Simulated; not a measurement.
**SiN (quartet): one geometry, many settings at distance Si1–N2 = 3.468 Å**

What do other methods and options give for SiN (quartet) at this geometry, and how long do they take?

Computed with an electronic-structure code, Gaussian basis. Level: the settings change from run to run.

23 further runs of the same task are left out: 1 for a known fault of the program, 19 that didn't finish, 3 set aside as unsound or not needed.

**1. What is computed**

The geometry derives from a PBE0/def2-TZVP stationary point (not a proven minimum). One bond is set to the value named and the two fragments are kept rigid.

2 atoms, charge 0, spin multiplicity 4.

Atoms are counted from 1 here; the program's logs count them from 0.

No contacts short enough for the rule that draws bonds.

**2. HF/cc-pVDZ**

The input, in.yaml:

```yaml
crystal:
  periodic: [false, false, false]
  atoms:
    - {symbol: Si, position_ang: [0.000000, 0.000000, 0.000000]}
    - {symbol: N, position_ang: [0.000000, 0.000000, 3.468000]}
basis:
  gaussian: {orbitals: cc-pVDZ}
magnetization: {spin_polarized: true, initial_magnetization: 3}
hamiltonian: {xc: hf}
accuracy: high
scf: {lower_state_search: off}
output: {forces: true, orbitals: {seedname: orbitals}}
```

Command:

```console
dft run in.yaml --threads 1 --pin off --events-out ev --progress --plain --max-ram 2393MiB
```

Standard output:

```text
Functional definition: HF
  name "HF"
  cite "Fock, Z. Phys. 61, 126 (1930) doi:10.1007/BF01340294"
  parent pbe
  exchange = exact_x
  correlation = 0
these checks for a lower state are left out or cut short: stability, starts, cluster_reference, orbital_swaps, neighbouring_geometries, increment
580 factors; integrals over basis functions are off by at most 3.1e-9 eV
mean field evaluation 1: about -9334.3735 eV, gradient 1.4e1 eV
mean field evaluation 2: about -9334.3925 eV, gradient 1.4e1 eV
mean field evaluation 4: about -9338.4508 eV, gradient 6.6e0 eV
mean field evaluation 8: about -9339.7023 eV, gradient 7.4e-1 eV
mean field evaluation 16: about -9339.7096 eV, gradient 3.3e-5 eV
mean field -9339.70959888 eV, -343.2279970762 hartree, gradient 3.4e-8 eV, S^2 4.756397; 0 other end points of the search recorded, 0 dependent functions left out
the calculation of the forces begins
reference -9339.70959888 eV, -343.2279970762 hartree; 12, 9 occupied and 20, 23 virtual orbitals, 580 factors
Total energy: -9339.70959888 eV, -343.2279970762 hartree
Atom 0 at     0.000000     0.000000     0.000000 Å, force     0.000000     0.000000    -0.044745 eV/Å
Atom 1 at     0.000000     0.000000     3.468000 Å, force    -0.000000    -0.000000     0.044745 eV/Å
Dipole moment:     0.000000     0.000000    -0.015732 e Å
Checks for a lower state left out: stability, starts, cluster_reference, orbital_swaps, neighbouring_geometries, increment
```

Run time: 0.39 s. Hardware: 1 thread of Arm Neoverse V1, shared host.

From the report: ⟨S²⟩ of the determinant 4.756 (pure quartet: 3.75). The determinant is far from a pure spin state, so its energy mixes those of several spin states (harmless only where they are near-degenerate, as at dissociation).

**3. NEVPT2(9,7)/6-31G**

The input, in.yaml:

```yaml
crystal:
  periodic: [false, false, false]
  atoms:
    - {symbol: Si, position_ang: [0.000000, 0.000000, 0.000000]}
    - {symbol: N, position_ang: [0.000000, 0.000000, 3.468000]}
basis:
  gaussian: {orbitals: 6-31G}
magnetization: {spin_polarized: false, initial_magnetization: 3}
correlation: {method: sc_nevpt2, electrons: outside_noble_gas, active_space: {window: {electrons: 9, orbitals: 7}}}
```

Launched as before.

Standard output:

```text
Functional definition: HF
  name "HF"
  cite "Fock, Z. Phys. 61, 126 (1930) doi:10.1007/BF01340294"
  parent pbe
  exchange = exact_x
  correlation = 0
272 factors; integrals over basis functions are off by at most 1.8e-4 eV
mean field evaluation 1: about -9332.7213 eV, gradient 1.8e1 eV
mean field evaluation 2: about -9332.7306 eV, gradient 1.8e1 eV
mean field evaluation 4: about -9332.6084 eV, gradient 2.0e1 eV
mean field evaluation 8: about -9335.3620 eV, gradient 6.4e-1 eV
mean field evaluation 16: about -9335.3668 eV, gradient 1.9e-6 eV
mean field evaluation 32: about -9333.3770 eV, gradient 1.7e1 eV
mean field evaluation 64: about -9336.7577 eV, gradient 8.1e0 eV
mean field evaluation 96: about -9337.6025 eV, gradient 7.7e-1 eV
mean field evaluation 128: about -9335.5308 eV, gradient 1.8e-5 eV
mean field evaluation 160: about -9336.7577 eV, gradient 8.1e0 eV
mean field evaluation 192: about -9334.6815 eV, gradient 9.1e0 eV
mean field evaluation 224: about -9335.3086 eV, gradient 4.9e-1 eV
mean field evaluation 256: about -9335.3619 eV, gradient 6.4e-1 eV
mean field evaluation 288: about -9335.2600 eV, gradient 4.7e-1 eV
mean field -9337.62065047 eV, -343.1512296381 hartree, gradient 2.0e-6 eV, S^2 3.750000; 16 other end points of the search recorded, 0 dependent functions left out
reference -9337.62065047 eV, -343.1512296381 hartree; 12, 9 occupied and 10, 13 virtual orbitals, 272 factors
state -9339.23421193 eV, -343.2105269279 hartree
state -9339.23421193 eV, -343.2105269279 hartree; corrected -9340.25378243 eV, -343.2479954528 hartree
state -9335.88371083 eV, -343.0873982836 hartree
state -9335.88371083 eV, -343.0873982836 hartree; corrected -9337.00774834 eV, -343.1287059003 hartree
state -9339.23421193 eV, -343.2105269279 hartree; corrected -9340.25378243 eV, -343.2479954528 hartree
state -9335.86022101 eV, -343.0865350487 hartree
state -9335.86022101 eV, -343.0865350487 hartree; corrected -9337.00790384 eV, -343.1287116149 hartree
state -9339.23421193 eV, -343.2105269279 hartree; corrected -9340.25378243 eV, -343.2479954528 hartree
Total energy: -9340.25378243 eV, -343.2479954528 hartree
```

It took 4.3 s on 1 thread of Arm Neoverse V1, shared host.

From the report: 53 determinants; active occupations 2.00, 2.00, 1.03, 1.03, 1.00, 0.97, 0.97.

**4. BCCD(T) on UHF/6-31G**

The input, in.yaml:

```yaml
crystal:
  periodic: [false, false, false]
  atoms:
    - {symbol: Si, position_ang: [0.000000, 0.000000, 0.000000]}
    - {symbol: N, position_ang: [0.000000, 0.000000, 3.468000]}
basis:
  gaussian: {orbitals: 6-31G}
magnetization: {spin_polarized: true, initial_magnetization: 3}
correlation: {method: bccd_t, electrons: outside_noble_gas}
```

Launched as before.

Standard output:

```text
Functional definition: HF
  name "HF"
  cite "Fock, Z. Phys. 61, 126 (1930) doi:10.1007/BF01340294"
  parent pbe
  exchange = exact_x
  correlation = 0
272 factors; integrals over basis functions are off by at most 1.8e-4 eV
mean field evaluation 1: about -9333.7285 eV, gradient 1.3e1 eV
mean field evaluation 2: about -9333.7618 eV, gradient 1.3e1 eV
mean field evaluation 4: about -9337.5876 eV, gradient 6.4e0 eV
mean field evaluation 8: about -9338.7488 eV, gradient 8.8e-1 eV
mean field evaluation 16: about -9338.7569 eV, gradient 6.6e-5 eV
mean field evaluation 32: about -9338.7725 eV, gradient 2.1e-4 eV
mean field evaluation 64: about -9338.7569 eV, gradient 1.1e-6 eV
mean field evaluation 96: about -9338.7725 eV, gradient 6.5e-3 eV
mean field evaluation 128: about -9338.7725 eV, gradient 2.6e-6 eV
mean field evaluation 160: about -9337.8179 eV, gradient 7.2e0 eV
mean field evaluation 192: about -9338.7078 eV, gradient 6.5e-1 eV
mean field evaluation 224: about -9338.6505 eV, gradient 7.6e-3 eV
mean field evaluation 256: about -9334.6475 eV, gradient 7.6e0 eV
mean field evaluation 288: about -9335.2913 eV, gradient 7.1e-1 eV
mean field evaluation 320: about -9338.6505 eV, gradient 5.8e-3 eV
mean field evaluation 352: about -9334.9857 eV, gradient 1.4e1 eV
mean field evaluation 384: about -9338.7725 eV, gradient 8.8e-4 eV
mean field evaluation 416: about -9338.7470 eV, gradient 5.7e-1 eV
mean field evaluation 448: about -9337.7033 eV, gradient 2.3e-1 eV
mean field evaluation 480: about -9337.7042 eV, gradient 4.7e-3 eV
mean field evaluation 512: about -9337.1812 eV, gradient 3.6e-1 eV
mean field evaluation 544: about -9337.3206 eV, gradient 4.3e-3 eV
mean field evaluation 576: about -9337.3441 eV, gradient 4.9e-2 eV
mean field evaluation 608: about -9337.3283 eV, gradient 4.6e-3 eV
mean field evaluation 640: about -9337.3201 eV, gradient 9.5e-2 eV
mean field evaluation 672: about -9335.4426 eV, gradient 2.1e-2 eV
mean field evaluation 704: about -9335.5171 eV, gradient 9.4e-4 eV
mean field evaluation 736: about -9335.0588 eV, gradient 4.1e0 eV
mean field evaluation 768: about -9335.3160 eV, gradient 4.3e-1 eV
mean field evaluation 800: about -9335.4323 eV, gradient 1.2e-1 eV
mean field evaluation 832: about -9335.4428 eV, gradient 3.4e-2 eV
mean field evaluation 864: about -9335.3902 eV, gradient 1.5e-1 eV
mean field evaluation 896: about -9337.8547 eV, gradient 7.3e0 eV
mean field evaluation 928: about -9338.7725 eV, gradient 3.5e-3 eV
mean field evaluation 960: about -9338.6505 eV, gradient 3.0e-3 eV
mean field evaluation 992: about -9337.1910 eV, gradient 2.2e-2 eV
mean field evaluation 1024: about -9337.1982 eV, gradient 9.7e-2 eV
mean field evaluation 1056: about -9338.6837 eV, gradient 1.7e0 eV
mean field evaluation 1088: about -9337.3206 eV, gradient 3.6e-3 eV
mean field evaluation 1120: about -9337.3388 eV, gradient 6.1e-1 eV
mean field evaluation 1152: about -9335.3433 eV, gradient 7.6e-1 eV
mean field evaluation 1184: about -9335.2967 eV, gradient 7.8e-2 eV
mean field evaluation 1216: about -9334.9806 eV, gradient 1.4e1 eV
mean field evaluation 1248: about -9338.7725 eV, gradient 1.8e-3 eV
mean field evaluation 1280: about -9338.7725 eV, gradient 3.4e-4 eV
mean field evaluation 1312: about -9337.7042 eV, gradient 4.1e-4 eV
mean field evaluation 1344: about -9337.5785 eV, gradient 2.3e-3 eV
mean field evaluation 1376: about -9337.3287 eV, gradient 1.8e-2 eV
mean field evaluation 1408: about -9332.3298 eV, gradient 1.4e1 eV
mean field evaluation 1440: about -9337.3442 eV, gradient 6.1e-4 eV
mean field -9338.77250116 eV, -343.1935593705 hartree, gradient 9.1e-9 eV, S^2 4.753446; 31 other end points of the search recorded, 0 dependent functions left out
determinant -9338.77250116 eV, -343.1935593705 hartree, with singles and doubles -9340.84064257 eV, -343.2695621651 hartree
determinant -9338.75690936 eV, -343.1929863821 hartree, with singles and doubles -9340.71096696 eV, -343.2647966746 hartree
determinant -9338.65049682 eV, -343.1890757935 hartree, with singles and doubles -9340.79061966 eV, -343.2677238572 hartree
determinant -9337.70420318 eV, -343.1543001435 hartree, with singles and doubles -9339.76246432 eV, -343.2299398453 hartree
determinant -9337.57845039 eV, -343.1496788139 hartree, with singles and doubles -9339.66208884 eV, -343.2262511146 hartree
determinant -9337.34418731 eV, -343.1410698043 hartree, with singles and doubles -9340.03152092 eV, -343.2398274930 hartree
determinant -9337.32891607 eV, -343.1405085966 hartree, with singles and doubles -9339.71312005 eV, -343.2281264771 hartree
determinant -9337.32056892 eV, -343.1402018448 hartree, with singles and doubles -9339.30384489 eV, -343.2130858921 hartree
determinant -9337.19834874 eV, -343.1357103360 hartree, with singles and doubles -9338.58361980 eV, -343.1866181084 hartree
determinant -9337.19100834 eV, -343.1354405812 hartree, with singles and doubles -9337.03672040 eV, -343.1297706040 hartree
determinant -9335.54617130 eV, -343.0749939349 hartree, with singles and doubles -9337.84356926 eV, -343.1594217525 hartree
determinant -9335.51713763 eV, -343.0739269672 hartree, with singles and doubles -9337.86487985 eV, -343.1602049023 hartree
determinant -9335.44283953 eV, -343.0711965623 hartree, with singles and doubles -9337.76181467 eV, -343.1564173270 hartree
determinant -9335.36106915 eV, -343.0681915561 hartree, with singles and doubles -9337.67852309 eV, -343.1533564179 hartree
determinant -9335.33244355 eV, -343.0671395848 hartree, with singles and doubles -9337.63369867 eV, -343.1517091507 hartree
determinant -9335.29675270 eV, -343.0658279701 hartree, with singles and doubles -9337.63552822 eV, -343.1517763855 hartree
determinant -9338.77250116 eV, -343.1935593705 hartree, with singles and doubles -9340.80363417 eV, -343.2682021316 hartree
determinant -9338.75690936 eV, -343.1929863821 hartree, with singles and doubles -9340.75867010 eV, -343.2665497327 hartree
determinant -9338.65049682 eV, -343.1890757935 hartree, with singles and doubles -9340.71182574 eV, -343.2648282339 hartree
6 core orbitals not correlated: weight in the atoms' cores, before any rotation towards them, 1.000 or more for the frozen orbitals, at most 0.000 for the correlated occupied ones
reference -9338.77250116 eV, -343.1935593705 hartree; 6, 3 occupied and 10, 13 virtual orbitals, 272 factors
second order -1.17124846 eV of doubles, -0.00000000 eV of singles
cycle   1  -2.03046287 eV  change    6.7e-4 eV  update   1.4e-3
cycle   2  -2.03003613 eV  change    4.3e-4 eV  update   1.9e-4
cycle   3  -2.02991073 eV  change    1.3e-4 eV  update   1.1e-4
cycle   4  -2.02993007 eV  change   -1.9e-5 eV  update   3.6e-5
cycle   5  -2.02993356 eV  change   -3.5e-6 eV  update   1.9e-5
cycle   6  -2.02991286 eV  change    2.1e-5 eV  update   1.5e-5
cycle   7  -2.02989643 eV  change    1.6e-5 eV  update   1.0e-5
cycle   8  -2.02988544 eV  change    1.1e-5 eV  update   7.8e-6
cycle   9  -2.02987399 eV  change    1.1e-5 eV  update   6.4e-6
cycle  10  -2.02985967 eV  change    1.4e-5 eV  update   5.5e-6
cycle  11  -2.02984730 eV  change    1.2e-5 eV  update   4.5e-6
cycle  12  -2.02983914 eV  change    8.2e-6 eV  update   3.5e-6
perturbative correction -0.08971940 eV, -0.0032971271 hartree
WARN: these amplitudes may be one of several solutions (largest doubles amplitude 0.79, level shift 0.00 eV)
Total energy: -9340.89205971 eV, -343.2714517102 hartree
```

Wall time 2.7 s (1 thread of Arm Neoverse V1, shared host).

From the report: ⟨S²⟩ of the determinant 4.753 (pure quartet: 3.75); correlation -2.1196 eV; largest double amplitude 0.79. The determinant is far from a pure spin state, so its energy mixes those of several spin states (harmless only where they are near-degenerate, as at dissociation). The report flags that the cluster equations may have other roots.

[end of part 1 of 2]
